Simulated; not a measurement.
# O₂+ (quartet): correlated methods under varied settings at distance O1–O2 = 1.858 Å

Aim: run O₂+ (quartet) at one geometry under a spread of methods and options, and see what each costs and gives.

The runs use an electronic-structure code, Gaussian basis; the settings change from run to run.

25 further runs of the same task are left out: 1 for a known fault of the program, 20 that didn't finish, 4 set aside as unsound or not needed. Runs told in other sessions of the task aren't counted.

## 1. The system

The geometry derives from a PBE0/def2-TZVP stationary point (not a proven minimum). One bond is set to the value named and the two fragments are kept rigid.

2 atoms, charge 1, spin multiplicity 4.

Atoms are counted from 1 here; the program's logs count them from 0.

No contacts short enough for the rule that draws bonds.

Geometry (Å):

```xyz
2

O     0.00000    0.00000    0.00000
O     0.00000    0.00000    1.85800
```

## 2. HF (UHF)/6-31G*

Input file in.yaml:

```yaml
crystal:
  periodic: [false, false, false]
  atoms:
    - {symbol: O, position_ang: [0.000000, 0.000000, 0.000000]}
    - {symbol: O, position_ang: [0.000000, 0.000000, 1.858000]}
basis:
  gaussian: {orbitals: "6-31G*", point_charges: [{charge: -1.00, position_ang: [3.665, 0.707, -0.430]}]}
total_charge: 1
magnetization: {spin_polarized: true, initial_magnetization: 3}
hamiltonian: {xc: hf}
output: {forces: true, orbitals: {seedname: orbitals}}
```

Started as:

```console
$ dft run in.yaml --threads 1 --pin off --events-out ev --progress --plain --max-ram 2393MiB
```

Output, shortened:

```text
Functional definition: HF
  name "HF"
  cite "Fock, Z. Phys. 61, 126 (1930) doi:10.1007/BF01340294"
  parent pbe
[...]
255 factors; integrals over basis functions are off by at most 8.9e-4 eV
[...]
mean field -4060.75405908 eV, -149.2299591934 hartree, gradient 5.8e-9 eV, S^2 4.676248; 6 other end points of the search recorded, 0 dependent functions left out
[...]
reference -4060.75405908 eV, -149.2299591934 hartree; 9, 6 occupied and 21, 24 virtual orbitals, 255 factors
Total energy: -4060.75405908 eV, -149.2299591934 hartree
Atom 0 at     0.000000     0.000000     0.000000 Å, force     0.747235     0.144146    -1.691815 eV/Å
Atom 1 at     0.000000     0.000000     1.858000 Å, force     0.182158     0.035140     1.490427 eV/Å
Dipole moment:     0.037182    -0.011228    -0.458553 e Å
```

Wall time 0.75 s (1 thread of Arm Neoverse V2, shared host).

From the report: ⟨S²⟩ of the determinant 4.676 (pure quartet: 3.75). The determinant of HF (⟨S²⟩ 4.68) is far from a pure spin state, so its energy mixes those of several spin states; that is harmless only where they are near-degenerate.

## 3. MRCISD+Q(relaxed)(9,6)/6-31G

Input file in.yaml:

```yaml
crystal:
  periodic: [false, false, false]
  atoms:
    - {symbol: O, position_ang: [0.000000, 0.000000, 0.000000]}
    - {symbol: O, position_ang: [0.000000, 0.000000, 1.858000]}
basis:
  gaussian: {orbitals: 6-31G, fitting: {mean_field: def2-universal-jkfit}}
total_charge: 1
magnetization: {spin_polarized: false, initial_magnetization: 3}
correlation: {method: fic_mrcisd_q_relaxed, electrons: outside_noble_gas, active_space: {window: {electrons: 9, orbitals: 6}, states: [{multiplicity: 4, weights: [1, 0.5]}]}}
accuracy: high
```

The command is unchanged.

Output, shortened:

```text
Functional definition: HF
  name "HF"
  cite "Fock, Z. Phys. 61, 126 (1930) doi:10.1007/BF01340294"
  parent pbe
[...]
154 factors; integrals over basis functions are off by at most 4.1e-3 eV
[...]
mean field -4055.01062477 eV, -149.0188918755 hartree, gradient 1.1e-8 eV, S^2 3.750000; 14 other end points of the search recorded, 0 dependent functions left out
reference -4053.27141396 eV, -148.9549770569 hartree; 9, 6 occupied and 9, 12 virtual orbitals, 154 factors
state -4055.00237341 eV, -149.0185886435 hartree
state -4054.97906760 eV, -149.0177321709 hartree
contracted CI cycle   1: correlation 0.00000000 eV, 0.0000000000 hartree, residual 1.77e1 eV
contracted CI cycle   2: correlation -3.96504171 eV, -0.1457125953 hartree, residual 4.34e0 eV
contracted CI cycle   3: correlation -4.46814775 eV, -0.1642014010 hartree, residual 3.19e0 eV
contracted CI cycle   4: correlation -4.70156998 eV, -0.1727795099 hartree, residual 2.20e0 eV
[...]
contracted CI cycle  21: correlation -3.79965527 eV, -0.1396347557 hartree, residual 1.72e-5 eV
contracted CI cycle  22: correlation -3.79965527 eV, -0.1396347557 hartree, residual 1.28e-5 eV
contracted CI cycle  23: correlation -3.79965527 eV, -0.1396347557 hartree, residual 9.31e-6 eV
contracted CI cycle  24: correlation -3.79965527 eV, -0.1396347557 hartree, residual 3.94e-6 eV
contracted CI cycle  25: correlation -3.79965527 eV, -0.1396347557 hartree, residual 1.19e-6 eV
state -4053.24903142 eV, -148.9541545139 hartree; corrected -4057.30835376 eV, -149.1033318582 hartree
state -4055.00237341 eV, -149.0185886435 hartree; corrected -4060.93172209 eV, -149.2364881885 hartree
state -4054.97906760 eV, -149.0177321709 hartree; corrected -4060.91889892 eV, -149.2360169457 hartree
the orbitals are reached from a further start. From the first start the search ends at -4053.43235809 eV, -148.9608916447 hartree
WARN: 2 active orbitals are nearly empty or full. The corrections depend on them more than the energy does, and are more stable in an active space without them
Total energy: -4060.92744770 eV, -149.2363311076 hartree
```

Run time: 2.4 s. Hardware: 1 thread of Arm Neoverse V2, shared host.

From the report: 4 determinants; active occupations (of the averaged states) 2.00, 2.00, 1.67, 1.33, 1.00, 1.00. The report marks this result as in doubt.

## 4. NEVPT2(3,4)/6-31G

Input file in.yaml:

```yaml
crystal:
  periodic: [false, false, false]
  atoms:
    - {symbol: O, position_ang: [0.000000, 0.000000, 0.000000]}
    - {symbol: O, position_ang: [0.000000, 0.000000, 1.858000]}
basis:
  gaussian: {orbitals: 6-31G}
total_charge: 1
magnetization: {spin_polarized: false, initial_magnetization: 3}
correlation: {method: sc_nevpt2, electrons: all, active_space: {window: {electrons: 3, orbitals: 4}, states: [{multiplicity: 4, weights: [1, 1, 1, 0.5]}], root: 0}}
scf: {lower_state_search: off}
output: {forces: true}
```

Launched as before.

Output, shortened:

```text
Functional definition: HF
  name "HF"
  cite "Fock, Z. Phys. 61, 126 (1930) doi:10.1007/BF01340294"
  parent pbe
[...]
268 factors; integrals over basis functions are off by at most 2.3e-8 eV
[...]
mean field -4055.01206170 eV, -149.0189446815 hartree, gradient 1.8e-6 eV, S^2 3.750000; 0 other end points of the search recorded, 0 dependent functions left out
reference -4055.01206170 eV, -149.0189446815 hartree; 9, 6 occupied and 9, 12 virtual orbitals, 268 factors
state -4053.84977102 eV, -148.9762312868 hartree
state -4051.73386317 eV, -148.8984731075 hartree
state -4049.65908821 eV, -148.8222265343 hartree
state -4048.94198645 eV, -148.7958735304 hartree
state -4053.84977102 eV, -148.9762312868 hartree; corrected -4058.69520908 eV, -149.1542978512 hartree
state -4051.73386317 eV, -148.8984731075 hartree; corrected -4056.29917412 eV, -149.0662451906 hartree
state -4049.65908821 eV, -148.8222265343 hartree; corrected -4055.77305396 eV, -149.0469106313 hartree
state -4048.94198645 eV, -148.7958735304 hartree; corrected -4054.09661342 eV, -148.9853025776 hartree
[...]
Total energy: -4058.69520908 eV, -149.1542978512 hartree
Atom 0 at     0.000000     0.000000     0.000000 Å, force     0.000000     0.000000     4.573365 eV/Å
Atom 1 at     0.000000     0.000000     1.858000 Å, force    -0.000000    -0.000000    -4.573365 eV/Å
Dipole moment:     0.000000     0.000000    -0.179323 e Å
Checks for a lower state left out: stability, starts, cluster_reference, orbital_swaps, neighbouring_geometries, increment
```

It took 0.18 s on 1 thread of Arm Neoverse V2, shared host.

From the report: 1 determinant; active occupations (of the averaged states) 0.86, 0.71, 0.71, 0.71.

## 5. MRCISD+Q(5,8)/6-31G

Input file in.yaml:

```yaml
crystal:
  periodic: [false, false, false]
  atoms:
    - {symbol: O, position_ang: [0.000000, 0.000000, 0.000000]}
    - {symbol: O, position_ang: [0.000000, 0.000000, 1.858000]}
basis:
  gaussian: {orbitals: 6-31G}
total_charge: 1
magnetization: {spin_polarized: false, initial_magnetization: 3}
correlation: {method: fic_mrcisd_q, electrons: all, active_space: {window: {electrons: 5, orbitals: 8}}}
scf: {lower_state_search: off}
```

Launched as before.

Output, shortened:

```text
Functional definition: HF
  name "HF"
  cite "Fock, Z. Phys. 61, 126 (1930) doi:10.1007/BF01340294"
  parent pbe
[...]
150 factors; integrals over basis functions are off by at most 2.0e-4 eV
[...]
mean field -4055.01189700 eV, -149.0189386290 hartree, gradient 1.6e-6 eV, S^2 3.750000; 0 other end points of the search recorded, 0 dependent functions left out
reference -4055.01189700 eV, -149.0189386290 hartree; 9, 6 occupied and 9, 12 virtual orbitals, 150 factors
state -4057.93308667 eV, -149.1262903695 hartree
contracted CI cycle   1: correlation 0.00000000 eV, 0.0000000000 hartree, residual 1.60e1 eV
contracted CI cycle   2: correlation -2.51242633 eV, -0.0923299646 hartree, residual 2.56e0 eV
contracted CI cycle   3: correlation -2.63245866 eV, -0.0967410713 hartree, residual 1.07e0 eV
contracted CI cycle   4: correlation -2.67859626 eV, -0.0984365971 hartree, residual 1.00e0 eV
[...]
contracted CI cycle   6: correlation -2.71173644 eV, -0.0996544760 hartree, residual 1.79e-1 eV
contracted CI cycle   7: correlation -2.71220422 eV, -0.0996716668 hartree, residual 7.51e-2 eV
contracted CI cycle   8: correlation -2.71230778 eV, -0.0996754725 hartree, residual 3.66e-2 eV
contracted CI cycle   9: correlation -2.71233700 eV, -0.0996765464 hartree, residual 2.17e-2 eV
contracted CI cycle  10: correlation -2.71234487 eV, -0.0996768354 hartree, residual 1.21e-2 eV
contracted CI cycle  11: correlation -2.71234680 eV, -0.0996769063 hartree, residual 4.90e-3 eV
contracted CI cycle  12: correlation -2.71234713 eV, -0.0996769185 hartree, residual 2.11e-3 eV
contracted CI cycle  13: correlation -2.71234720 eV, -0.0996769209 hartree, residual 9.59e-4 eV
state -4057.93308667 eV, -149.1262903695 hartree; corrected -4060.91960053 eV, -149.2360427293 hartree
Total energy: -4060.91960053 eV, -149.2360427293 hartree
Checks for a lower state left out: stability, starts, cluster_reference, orbital_swaps, neighbouring_geometries, increment
```

It took 1.4 s on 1 thread of Arm Neoverse V2, shared host.

From the report: 150 determinants; active occupations 1.62, 1.03, 1.00, 0.97, 0.37, 0.00, 0.00, 0.00.

## 6. NEVPT2(11,8)/6-31++G**

Input file in.yaml:

```yaml
crystal:
  periodic: [false, false, false]
  atoms:
    - {symbol: O, position_ang: [0.000000, 0.000000, 0.000000]}
    - {symbol: O, position_ang: [0.000000, 0.000000, 1.858000]}
basis:
  gaussian: {orbitals: "6-31++G**", point_charges: [{charge: 1.00, position_ang: [3.149, 0.832, 0.973]}]}
total_charge: 1
magnetization: {spin_polarized: false, initial_magnetization: 3}
correlation: {method: sc_nevpt2, electrons: all, active_space: {window: {electrons: 11, orbitals: 8}}}
scf: {lower_state_search: off}
output: {forces: true}
```

The command is unchanged.

Output, shortened:

```text
Functional definition: HF
  name "HF"
  cite "Fock, Z. Phys. 61, 126 (1930) doi:10.1007/BF01340294"
  parent pbe
[...]
330 factors; integrals over basis functions are off by at most 1.0e-3 eV
[...]
mean field -4051.22557027 eV, -148.8797936881 hartree, gradient 2.6e-6 eV, S^2 3.750000; 0 other end points of the search recorded, 0 dependent functions left out
reference -4051.22557027 eV, -148.8797936881 hartree; 9, 6 occupied and 29, 32 virtual orbitals, 330 factors
state -4053.98367549 eV, -148.9811521854 hartree
state -4053.98367549 eV, -148.9811521854 hartree; corrected -4059.09446820 eV, -149.1689703534 hartree
[...]
Total energy: -4059.09446820 eV, -149.1689703534 hartree
Atom 0 at     0.000000     0.000000     0.000000 Å, force    -0.590924    -0.156129     3.753373 eV/Å
Atom 1 at     0.000000     0.000000     1.858000 Å, force    -0.442296    -0.116859    -3.811658 eV/Å
Dipole moment:    -0.055173    -0.014577    -0.089220 e Å
Checks for a lower state left out: stability, starts, cluster_reference, orbital_swaps, neighbouring_geometries, increment
```

It took 1.8 s on 1 thread of Arm Neoverse V2, shared host.

From the report: 560 determinants; active occupations 2.00, 2.00, 1.96, 1.64, 1.04, 1.02, 0.98, 0.36.

## 7. CCSDT(Q)/B on UHF/6-31G

Input file in.yaml:

```yaml
crystal:
  periodic: [false, false, false]
  atoms:
    - {symbol: O, position_ang: [0.000000, 0.000000, 0.000000]}
    - {symbol: O, position_ang: [0.000000, 0.000000, 1.858000]}
basis:
  gaussian: {orbitals: 6-31G}
total_charge: 1
magnetization: {spin_polarized: true, initial_magnetization: 3}
correlation: {method: ccsdt_q_b, electrons: all, diis_vectors: 2}
```

The command is unchanged.

Output, shortened:

```text
Functional definition: HF
  name "HF"
  cite "Fock, Z. Phys. 61, 126 (1930) doi:10.1007/BF01340294"
  parent pbe
[...]
268 factors; integrals over basis functions are off by at most 2.3e-8 eV
[...]
mean field -4056.56622239 eV, -149.0760590335 hartree, gradient 1.3e-6 eV, S^2 4.658156; 26 other end points of the search recorded, 0 dependent functions left out
determinant -4056.56622239 eV, -149.0760590335 hartree, with singles and doubles -4060.18940897 eV, -149.2092086842 hartree
determinant -4056.55382494 eV, -149.0756034356 hartree, with singles and doubles -4060.06632460 eV, -149.2046854172 hartree
determinant -4056.54337775 eV, -149.0752195086 hartree, with singles and doubles -4060.20803270 eV, -149.2098930938 hartree
determinant -4055.51012017 eV, -149.0372479926 hartree, with singles and doubles -4060.24727604 eV, -149.2113352602 hartree
[...]
determinant -4055.51012017 eV, -149.0372479926 hartree, with singles and doubles -4060.45027592 eV, -149.2187953679 hartree
determinant -4055.51006010 eV, -149.0372457852 hartree, with singles and doubles -4060.45062931 eV, -149.2188083547 hartree
determinant -4055.03254767 eV, -149.0196975271 hartree, with singles and doubles -4060.51306269 eV, -149.2211027393 hartree
determinant -4052.67640749 eV, -148.9331109726 hartree, with singles and doubles -4060.44208946 eV, -149.2184945213 hartree
reference -4056.55382494 eV, -149.0756034356 hartree; 9, 6 occupied and 9, 12 virtual orbitals, 268 factors
second order -2.51801143 eV of doubles, -0.00000000 eV of singles
cycle   1  -2.86916839 eV  change   -3.5e-1 eV  update   6.1e-2
[...]
cycle 231  -4.77801462 eV  change   -2.4e-7 eV  update   1.0e-7
perturbative correction 0.10145014 eV, 0.0037282239 hartree
WARN: the results are in doubt because among natural orbitals full CI differs from the method by +0.199 eV
Total energy: -4061.23038941 eV, -149.2474640101 hartree
In doubt: among natural orbitals full CI differs from the method by +0.199 eV
```

Wall time 25 s (1 thread of Arm Neoverse V2, shared host).

From the report: ⟨S²⟩ of the determinant 4.755 (pure quartet: 3.75); correlation -4.6766 eV; T1 0.060; largest double amplitude 1.39. The determinant of CCSDT(Q)/B (⟨S²⟩ 4.75) is far from a pure spin state, so its energy mixes those of several spin states; high orders of coupled cluster remove much of that, low ones don't. Mind the lines of doubt at the end of the log.

## 8. All runs side by side

 † marks a result that the program doubts.

| level | correlated | functions | energy (eV) | time |
| --- | --- | --- | --- | --- |
| HF (UHF)/6-31G* (beside a point charge) |  | 30 | -4060.7541 | 0.75 s |
| MRCISD+Q(relaxed)(9,6)/6-31G (mean of several states) † | outside noble gas | 18 | -4060.9274 | 2.4 s |
| NEVPT2(3,4)/6-31G (lowest root of an average) | all | 18 | -4058.6952 | 0.18 s |
| MRCISD+Q(5,8)/6-31G | all | 18 | -4060.9196 | 1.4 s |
| NEVPT2(11,8)/6-31++G** (beside a point charge) | all | 38 | -4059.0945 | 1.8 s |
| CCSDT(Q)/B on UHF/6-31G † | all | 18 | -4061.2304 | 25 s |

## 9. Summary of results

| quantity | value |
| --- | --- |
| runs | 6 |
| quickest | NEVPT2(3,4)/6-31G (lowest root of an average), 0.18 s |
| slowest | CCSDT(Q)/B on UHF/6-31G †, 25 s |

Total energies in different bases, with other cores or another treatment of relativity can't be set against each other. CCSDT(Q)/B on UHF/6-31G † took 136 times as long as NEVPT2(3,4)/6-31G (lowest root of an average); the jobs differ in more than the method.
